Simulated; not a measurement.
# CH₅ (doublet): correlated methods under varied settings at distance C1–H5 along a hydrogen transfer = 1.169 Å

What do other methods and options give for CH₅ (doublet) at this geometry, and how long do they take?

Program: an electronic-structure code, Gaussian basis. Level of theory: the settings change from run to run. These are calculated values, not measurements.

10 further runs of the same task are left out: 10 set aside as unsound or not needed.

## Step 1: The system

The geometry derives from fragments relaxed apart (PBE0/def2-TZVP) and kept rigid, so it is no stationary point. A hydrogen atom is moved between rigid fragments.

6 atoms, charge 0, spin multiplicity 2.

Atoms are counted from 1 here; the program's logs count them from 0.

Bond lengths: C1–H2 1.090 Å, C1–H3 1.090 Å, C1–H4 1.090 Å, C1–H5 1.169 Å. Angles: H2–C1–H3 109.5°, H2–C1–H4 109.5°, H2–C1–H5 109.5°, H3–C1–H4 109.5°, H3–C1–H5 109.5°, H4–C1–H5 109.5°.

## Step 2: CCSD/6-31G

Contents of in.yaml:

```yaml
crystal:
  periodic: [false, false, false]
  atoms:
    - {symbol: C, position_ang: [-0.129663, 0.000000, 0.000000]}
    - {symbol: H, position_ang: [-0.492868, 1.027301, 0.000000]}
    - {symbol: H, position_ang: [-0.492868, -0.513650, 0.889668]}
    - {symbol: H, position_ang: [-0.492868, -0.513650, -0.889669]}
    - {symbol: H, position_ang: [1.039337, 0.000000, 0.000000]}
    - {symbol: H, position_ang: [1.984337, 0.000000, 0.000000]}
basis:
  gaussian: {orbitals: 6-31G}
magnetization: {spin_polarized: false, initial_magnetization: 1}
hamiltonian: {xc: {name: PBE0}, pseudopotentials: {relativity: none}}
correlation: {method: ccsd, electrons: all}
```

Launch:

```
$ dft run in.yaml --threads 1 --pin off --events-out ev --progress --plain --max-ram 2393MiB
```

Output:

```text
Functional definition: PBE0
  name "PBE0"
  cite "Adamo & Barone, J. Chem. Phys. 110, 6158 (1999) doi:10.1063/1.478522"
  cite "Perdew, Burke & Ernzerhof, Phys. Rev. Lett. 77, 3865 (1996) doi:10.1103/PhysRevLett.77.3865"
  parent pbe
  parameter a = 0.25
  parameter kappa = 0.804
  parameter beta = 0.06672455060314922
  exchange = (1 - a)*pbe_x(kappa = kappa, mu = beta*pi^2/3) + a*exact_x
  correlation = pbe_c(beta = beta)
287 factors; integrals over basis functions are off by at most 5.2e-4 eV
mean field evaluation 1: about -1111.1447 eV, gradient 3.1e1 eV
mean field evaluation 2: about -1111.1338 eV, gradient 3.1e1 eV
mean field evaluation 4: about -1113.6129 eV, gradient 1.9e0 eV
mean field evaluation 8: about -1113.6301 eV, gradient 1.7e-2 eV
mean field -1113.63007764 eV, -40.9251505076 hartree, gradient 6.4e-7 eV, S^2 0.750000; 0 other end points of the search recorded, 0 dependent functions left out
mean field evaluation 16: about -1104.8795 eV, gradient 1.2e1 eV
reference -1105.58892950 eV, -40.6296437641 hartree; 6, 5 occupied and 13, 14 virtual orbitals, 287 factors
second order -2.94765942 eV of doubles, -0.16321358 eV of singles
cycle   1  -3.46397724 eV  change   -3.6e-1 eV  update   4.4e-2
cycle   2  -3.62538189 eV  change   -1.6e-1 eV  update   1.6e-2
cycle   3  -3.64550968 eV  change   -2.0e-2 eV  update   4.4e-3
cycle   4  -3.64605753 eV  change   -5.5e-4 eV  update   1.6e-3
cycle   5  -3.64637244 eV  change   -3.1e-4 eV  update   5.5e-4
cycle   6  -3.64641632 eV  change   -4.4e-5 eV  update   1.7e-4
cycle   7  -3.64642349 eV  change   -7.2e-6 eV  update   4.4e-5
cycle   8  -3.64642240 eV  change    1.1e-6 eV  update   1.1e-5
Total energy: -1109.23535190 eV, -40.7636473157 hartree
```

Wall time 0.66 s (1 thread of Arm Neoverse V1, shared host).

From the report: correlation -3.6464 eV; T1 0.015; largest double amplitude 0.05. The orbitals are Kohn-Sham ones, so correlation energy and T1 don't compare with those on Hartree-Fock orbitals.

## Step 3: CASSCF(1,2)/6-31G

in.yaml, as its differences from that of step 2:

```diff
@@ -12,3 +12,4 @@
 magnetization: {spin_polarized: false, initial_magnetization: 1}
-hamiltonian: {xc: {name: PBE0}, pseudopotentials: {relativity: none}}
-correlation: {method: ccsd, electrons: all}
+correlation: {active_space: {window: {electrons: 1, orbitals: 2}, states: [{multiplicity: 2, weights: [1, 1]}]}}
+scf: {lower_state_search: off}
+output: {forces: true}
```

Launched as before.

Output, cut to the lines that bear on the results:

```text
Functional definition: HF
  name "HF"
  cite "Fock, Z. Phys. 61, 126 (1930) doi:10.1007/BF01340294"
  parent pbe
[...]
441 factors; integrals over basis functions are off by at most 2.5e-7 eV
[...]
mean field -1105.66050894 eV, -40.6322742600 hartree, gradient 7.8e-6 eV, S^2 0.750000; 0 other end points of the search recorded, 0 dependent functions left out
reference -1105.66050894 eV, -40.6322742600 hartree; 6, 5 occupied and 13, 14 virtual orbitals, 441 factors
state -1105.24400523 eV, -40.6169680307 hartree
state -1096.10388283 eV, -40.2810747280 hartree
[...]
Total energy: -1100.67394403 eV, -40.4490213793 hartree
Atom 0 at    -0.129663     0.000000     0.000000 Å, force    -4.208816     0.000008    -0.000000 eV/Å
Atom 1 at    -0.492868     1.027301     0.000000 Å, force     0.801002     0.959526    -0.000000 eV/Å
Atom 2 at    -0.492868    -0.513650     0.889668 Å, force     0.801000    -0.479767     0.830976 eV/Å
Atom 3 at    -0.492868    -0.513650    -0.889669 Å, force     0.801000    -0.479767    -0.830976 eV/Å
Atom 4 at     1.039337     0.000000     0.000000 Å, force     3.123185    -0.000000     0.000000 eV/Å
Atom 5 at     1.984337     0.000000     0.000000 Å, force    -1.317370     0.000000     0.000000 eV/Å
Dipole moment:     0.374909    -0.000001    -0.000000 e Å
Checks for a lower state left out: stability, starts, cluster_reference, orbital_swaps, neighbouring_geometries, increment
```

Wall time 0.21 s (1 thread of Arm Neoverse V1, shared host).

From the report: 2 determinants; active occupations (of the averaged states) 0.50, 0.50.

## Step 4: BCCD/6-31G

in.yaml, as its differences from that of step 3:

```diff
@@ -12,4 +12,4 @@
 magnetization: {spin_polarized: false, initial_magnetization: 1}
-correlation: {active_space: {window: {electrons: 1, orbitals: 2}, states: [{multiplicity: 2, weights: [1, 1]}]}}
-scf: {lower_state_search: off}
+hamiltonian: {xc: {name: PBE}}
+correlation: {method: bccd, electrons: outside_noble_gas, diis_vectors: 1}
 output: {forces: true}
```

Launched as before.

Output, cut to the lines that bear on the results:

```text
Functional definition: PBE
  name "PBE"
  cite "Perdew, Burke & Ernzerhof, Phys. Rev. Lett. 77, 3865 (1996) doi:10.1103/PhysRevLett.77.3865"
  parent pbe
[...]
287 factors; integrals over basis functions are off by at most 5.2e-4 eV
[...]
mean field -1113.39813433 eV, -40.9166267483 hartree, gradient 5.9e-6 eV, S^2 0.750000; 0 other end points of the search recorded, 0 dependent functions left out
[...]
1 core orbitals not correlated: weight in the atoms' cores, before any rotation towards them, 1.000 or more for the frozen orbitals, at most 0.000 for the correlated occupied ones
reference -1105.54741039 eV, -40.6281179648 hartree; 5, 4 occupied and 13, 14 virtual orbitals, 287 factors
second order -2.92439041 eV of doubles, -0.17950580 eV of singles
cycle   1  -3.46344902 eV  change   -3.6e-1 eV  update   4.8e-2
[...]
cycle  12  -3.63739368 eV  change   -1.4e-6 eV  update   3.4e-6
[...]
Total energy: -1109.18480406 eV, -40.7617897169 hartree
Atom 0 at    -0.129663     0.000000     0.000000 Å, force    -1.383624     0.000017     0.000000 eV/Å
Atom 1 at    -0.492868     1.027301     0.000000 Å, force     0.096559     0.427433    -0.000000 eV/Å
Atom 2 at    -0.492868    -0.513650     0.889668 Å, force     0.096554    -0.213725     0.370180 eV/Å
Atom 3 at    -0.492868    -0.513650    -0.889669 Å, force     0.096554    -0.213725    -0.370180 eV/Å
Atom 4 at     1.039337     0.000000     0.000000 Å, force    -1.079692    -0.000000     0.000000 eV/Å
Atom 5 at     1.984337     0.000000     0.000000 Å, force     2.173649     0.000000     0.000000 eV/Å
Dipole moment:    -0.140039    -0.000000    -0.000000 e Å
```

Run time: 1.3 s. Hardware: 1 thread of Arm Neoverse V1, shared host.

From the report: correlation -3.6374 eV; largest double amplitude 0.05.

## Step 5: CASCI(1,4)/STO-3G

in.yaml, as its differences from that of step 4:

```diff
@@ -10,6 +10,5 @@
 basis:
-  gaussian: {orbitals: 6-31G}
+  gaussian: {orbitals: STO-3G}
 magnetization: {spin_polarized: false, initial_magnetization: 1}
-hamiltonian: {xc: {name: PBE}}
-correlation: {method: bccd, electrons: outside_noble_gas, diis_vectors: 1}
+correlation: {active_space: {window: {electrons: 1, orbitals: 4}, fixed_orbitals: true, states: [{multiplicity: 2, weights: [1, 1]}], root: 1}}
 output: {forces: true}
```

Same command.

Output, cut to the lines that bear on the results:

```text
Functional definition: HF
  name "HF"
  cite "Fock, Z. Phys. 61, 126 (1930) doi:10.1007/BF01340294"
  parent pbe
[...]
142 factors; integrals over basis functions are off by at most 2.1e-8 eV
[...]
mean field -1092.45065394 eV, -40.1468210426 hartree, gradient 2.0e-6 eV, S^2 0.750000; 0 other end points of the search recorded, 0 dependent functions left out
reference -1092.45065394 eV, -40.1468210426 hartree; 6, 5 occupied and 4, 5 virtual orbitals, 142 factors
state -1092.45065394 eV, -40.1468210426 hartree
state -1071.96675122 eV, -39.3940515022 hartree
[...]
Total energy: -1071.96675122 eV, -39.3940515022 hartree
Atom 0 at    -0.129663     0.000000     0.000000 Å, force    -1.420821    -0.000025     0.000000 eV/Å
Atom 1 at    -0.492868     1.027301     0.000000 Å, force    -2.237758     7.689102    -0.000000 eV/Å
Atom 2 at    -0.492868    -0.513650     0.889668 Å, force    -2.237757    -3.844541     6.658918 eV/Å
Atom 3 at    -0.492868    -0.513650    -0.889669 Å, force    -2.237757    -3.844541    -6.658918 eV/Å
Atom 4 at     1.039337     0.000000     0.000000 Å, force    25.482936     0.000004    -0.000000 eV/Å
Atom 5 at     1.984337     0.000000     0.000000 Å, force   -17.348843     0.000000    -0.000000 eV/Å
Dipole moment:     0.581169    -0.000001     0.000000 e Å
```

Run time: 0.09 s. Hardware: 1 thread of Arm Neoverse V1, shared host.

From the report: 3 determinants; active occupations (of the averaged states) 0.50, 0.50, 0.00, 0.00.

## Step 6: MRCISD+Q(relaxed)(3,7)/6-31G*

in.yaml, as its differences from that of step 5:

```diff
@@ -10,5 +10,5 @@
 basis:
-  gaussian: {orbitals: STO-3G}
+  gaussian: {orbitals: "6-31G*", fitting: {mean_field: def2-universal-jkfit}}
 magnetization: {spin_polarized: false, initial_magnetization: 1}
-correlation: {active_space: {window: {electrons: 1, orbitals: 4}, fixed_orbitals: true, states: [{multiplicity: 2, weights: [1, 1]}], root: 1}}
-output: {forces: true}
+correlation: {method: fic_mrcisd_q_relaxed, electrons: valence, active_space: {window: {electrons: 3, orbitals: 7}}}
+accuracy: high
```

The command is unchanged.

Output, cut to the lines that bear on the results:

```text
Functional definition: HF
  name "HF"
  cite "Fock, Z. Phys. 61, 126 (1930) doi:10.1007/BF01340294"
  parent pbe
[...]
165 factors; integrals over basis functions are off by at most 5.9e-2 eV
[...]
mean field -1106.03095208 eV, -40.6458877942 hartree, gradient 7.8e-8 eV, S^2 0.750000; 0 other end points of the search recorded, 0 dependent functions left out
reference -1106.03095208 eV, -40.6458877942 hartree; 6, 5 occupied and 19, 20 virtual orbitals, 165 factors
state -1106.94778540 eV, -40.6795807971 hartree
contracted CI cycle   1: correlation -0.00000000 eV, -0.0000000000 hartree, residual 1.72e1 eV
contracted CI cycle   2: correlation -3.32433771 eV, -0.1221671576 hartree, residual 4.36e0 eV
contracted CI cycle   3: correlation -3.57343410 eV, -0.1313212811 hartree, residual 1.65e0 eV
contracted CI cycle   4: correlation -3.61229766 eV, -0.1327494903 hartree, residual 7.51e-1 eV
[...]
contracted CI cycle  13: correlation -3.78133810 eV, -0.1389616122 hartree, residual 2.51e-4 eV
contracted CI cycle  14: correlation -3.78133810 eV, -0.1389616122 hartree, residual 9.99e-5 eV
contracted CI cycle  15: correlation -3.78133810 eV, -0.1389616122 hartree, residual 4.19e-5 eV
contracted CI cycle  16: correlation -3.78133810 eV, -0.1389616122 hartree, residual 1.78e-5 eV
contracted CI cycle  17: correlation -3.78133810 eV, -0.1389616122 hartree, residual 7.16e-6 eV
state -1106.76187460 eV, -40.6727487014 hartree; corrected -1110.76217458 eV, -40.8197570143 hartree
state -1106.76187478 eV, -40.6727487080 hartree; corrected -1110.76217458 eV, -40.8197570143 hartree
the orbitals are reached from a further start. From the first start the search ends at -1106.76184922 eV, -40.6727477686 hartree
WARN: the results are in doubt because another end's mean lies 0.186 eV lower, and its corrected mean 0.003 eV higher
Total energy: -1110.76217458 eV, -40.8197570143 hartree
In doubt: another end's mean lies 0.186 eV lower, and its corrected mean 0.003 eV higher
```

It took 4.1 s on 1 thread of Arm Neoverse V1, shared host.

From the report: 96 determinants; active occupations 1.98, 1.00, 0.02, 0.00, 0.00, 0.00, 0.00. The program marks this result as in doubt; its last lines say why.

## Step 7: CASSCF(5,3)/6-31G

in.yaml, as its differences from that of step 6:

```diff
@@ -10,5 +10,5 @@
 basis:
-  gaussian: {orbitals: "6-31G*", fitting: {mean_field: def2-universal-jkfit}}
+  gaussian: {orbitals: 6-31G}
 magnetization: {spin_polarized: false, initial_magnetization: 1}
-correlation: {method: fic_mrcisd_q_relaxed, electrons: valence, active_space: {window: {electrons: 3, orbitals: 7}}}
-accuracy: high
+correlation: {active_space: {window: {electrons: 5, orbitals: 3}}}
+output: {forces: true}
```

The command is unchanged.

Output, cut to the lines that bear on the results:

```text
Functional definition: HF
  name "HF"
  cite "Fock, Z. Phys. 61, 126 (1930) doi:10.1007/BF01340294"
  parent pbe
[...]
287 factors; integrals over basis functions are off by at most 5.2e-4 eV
[...]
mean field -1105.66044769 eV, -40.6322720090 hartree, gradient 7.7e-6 eV, S^2 0.750000; 0 other end points of the search recorded, 0 dependent functions left out
reference -1105.66044769 eV, -40.6322720090 hartree; 6, 5 occupied and 13, 14 virtual orbitals, 287 factors
state -1105.66044769 eV, -40.6322720090 hartree
[...]
Total energy: -1105.66044769 eV, -40.6322720090 hartree
Atom 0 at    -0.129663     0.000000     0.000000 Å, force    -0.914697     0.000017     0.000000 eV/Å
Atom 1 at    -0.492868     1.027301     0.000000 Å, force     0.294432    -0.186872    -0.000000 eV/Å
Atom 2 at    -0.492868    -0.513650     0.889668 Å, force     0.294426     0.093428    -0.161825 eV/Å
Atom 3 at    -0.492868    -0.513650    -0.889669 Å, force     0.294426     0.093428     0.161825 eV/Å
Atom 4 at     1.039337     0.000000     0.000000 Å, force    -2.599063    -0.000000    -0.000000 eV/Å
Atom 5 at     1.984337     0.000000     0.000000 Å, force     2.630475    -0.000000     0.000000 eV/Å
Dipole moment:    -0.132020    -0.000000     0.000000 e Å
```

Run time: 0.18 s. Hardware: 1 thread of Arm Neoverse V1, shared host.

From the report: 3 determinants; active occupations 2.00, 2.00, 1.00. With so small a space the active step adds no correlation: the energy is the mean field's.

## Step 8: MRCISD+Q(relaxed)(3,3)/6-31G

in.yaml, as its differences from that of step 7:

```diff
@@ -12,3 +12,3 @@
 magnetization: {spin_polarized: false, initial_magnetization: 1}
-correlation: {active_space: {window: {electrons: 5, orbitals: 3}}}
-output: {forces: true}
+correlation: {method: fic_mrcisd_q_relaxed, electrons: valence, active_space: {window: {electrons: 3, orbitals: 3}}}
+scf: {lower_state_search: light}
```

Same command.

Output, cut to the lines that bear on the results:

```text
Functional definition: HF
  name "HF"
  cite "Fock, Z. Phys. 61, 126 (1930) doi:10.1007/BF01340294"
  parent pbe
[...]
287 factors; integrals over basis functions are off by at most 5.2e-4 eV
[...]
mean field -1105.66044769 eV, -40.6322720090 hartree, gradient 7.7e-6 eV, S^2 0.750000; 0 other end points of the search recorded, 0 dependent functions left out
reference -1105.66044769 eV, -40.6322720090 hartree; 6, 5 occupied and 13, 14 virtual orbitals, 287 factors
state -1106.24364974 eV, -40.6537042892 hartree
contracted CI cycle   1: correlation 0.00000000 eV, 0.0000000000 hartree, residual 1.38e1 eV
contracted CI cycle   2: correlation -2.73896611 eV, -0.1006551481 hartree, residual 2.72e0 eV
contracted CI cycle   3: correlation -2.85692056 eV, -0.1049898940 hartree, residual 7.87e-1 eV
contracted CI cycle   4: correlation -2.86820064 eV, -0.1054044294 hartree, residual 2.31e-1 eV
[...]
contracted CI cycle   3: correlation -2.98573132 eV, -0.1097236024 hartree, residual 8.13e-1 eV
contracted CI cycle   4: correlation -2.99818330 eV, -0.1101812041 hartree, residual 2.85e-1 eV
contracted CI cycle   5: correlation -2.99986476 eV, -0.1102429967 hartree, residual 8.98e-2 eV
contracted CI cycle   6: correlation -3.00005603 eV, -0.1102500255 hartree, residual 3.32e-2 eV
contracted CI cycle   7: correlation -3.00007788 eV, -0.1102508287 hartree, residual 1.17e-2 eV
contracted CI cycle   8: correlation -3.00008051 eV, -0.1102509254 hartree, residual 3.96e-3 eV
contracted CI cycle   9: correlation -3.00008084 eV, -0.1102509374 hartree, residual 1.29e-3 eV
state -1106.09160243 eV, -40.6481166537 hartree; corrected -1109.25541663 eV, -40.7643846809 hartree
state -1106.09160243 eV, -40.6481166537 hartree; corrected -1109.25541663 eV, -40.7643846809 hartree
WARN: the results are in doubt because another end's mean lies 0.152 eV lower, and its corrected mean 0.002 eV higher
Total energy: -1109.25541663 eV, -40.7643846809 hartree
In doubt: another end's mean lies 0.152 eV lower, and its corrected mean 0.002 eV higher
```

It took 0.39 s on 1 thread of Arm Neoverse V1, shared host.

From the report: 9 determinants; active occupations 1.98, 1.00, 0.02. The program marks this result as in doubt; its last lines say why.

## Step 9: CISD/x2c-TZVPPall

in.yaml, as its differences from that of step 8:

```diff
@@ -10,5 +10,4 @@
 basis:
-  gaussian: {orbitals: 6-31G}
+  gaussian: {orbitals: x2c-TZVPPall}
 magnetization: {spin_polarized: false, initial_magnetization: 1}
-correlation: {method: fic_mrcisd_q_relaxed, electrons: valence, active_space: {window: {electrons: 3, orbitals: 3}}}
-scf: {lower_state_search: light}
+correlation: {active_space: {ras: {orbitals: [4, 1, 95], electrons: 9, max_holes: 2, max_particles: 2}, fixed_orbitals: true}}
```

Launched as before.

Output:

```text
Functional definition: HF
  name "HF"
  cite "Fock, Z. Phys. 61, 126 (1930) doi:10.1007/BF01340294"
  parent pbe
  exchange = exact_x
  correlation = 0
555 factors; integrals over basis functions are off by at most 1.1e-3 eV
mean field evaluation 1: about -1105.6779 eV, gradient 2.0e1 eV
mean field evaluation 2: about -1105.6796 eV, gradient 2.0e1 eV
mean field evaluation 4: about -1106.9845 eV, gradient 2.4e0 eV
mean field evaluation 8: about -1107.0446 eV, gradient 4.8e-3 eV
mean field -1107.04460388 eV, -40.6831388107 hartree, gradient 8.9e-6 eV, S^2 0.750000; 0 other end points of the search recorded, 0 dependent functions left out
reference -1107.04460388 eV, -40.6831388107 hartree; 6, 5 occupied and 95, 96 virtual orbitals, 555 factors
state -1113.18199848 eV, -40.9086839024 hartree
Total energy: -1113.18199848 eV, -40.9086839024 hartree
Relativity: scalar
```

Wall time 19 s (1 thread of Arm Neoverse V1, shared host); peak memory 0.63 GiB.

From the report: 193,239 determinants.

## Step 10: All runs side by side

Where basis and cores are those of an earlier FCI/6-31G run (-1109.2696 eV), and the state is the same kind, the miss against it is given. † marks a result that the program doubts.

```
                                           level         correlated  functions  energy (eV)  from FCI (meV)    time
                   CCSD/6-31G (on PBE0 orbitals)                all         19   -1109.2354                  0.66 s
      CASSCF(1,2)/6-31G (mean of several states)                            19   -1100.6739                  0.21 s
                    BCCD/6-31G (on PBE orbitals)  outside noble gas         19   -1109.1848            84.8   1.3 s
CASCI(1,4)/STO-3G (excited root 1 of an average)                            10   -1071.9668                  0.09 s
                 MRCISD+Q(relaxed)(3,7)/6-31G* †            valence         25   -1110.7622                   4.1 s
                               CASSCF(5,3)/6-31G                            19   -1105.6604          3609.2  0.18 s
                  MRCISD+Q(relaxed)(3,3)/6-31G †            valence         19   -1109.2554                  0.39 s
                               CISD/x2c-TZVPPall  outside noble gas        101   -1113.1820                    19 s
```

## Step 11: Results

| quantity | value |
| --- | --- |
| runs | 8 |
| quickest | CASCI(1,4)/STO-3G (excited root 1 of an average), 0.09 s |
| slowest | CISD/x2c-TZVPPall, 19 s |

**Reading.** Total energies in different bases, with other cores or another treatment of relativity can't be set against each other. CISD/x2c-TZVPPall took 211 times as long as CASCI(1,4)/STO-3G (excited root 1 of an average); the jobs differ in more than the method. Hartree-Fock, CASSCF and CASCI lack dynamic correlation by design. Cores frozen from Kohn-Sham orbitals shift the total energy.
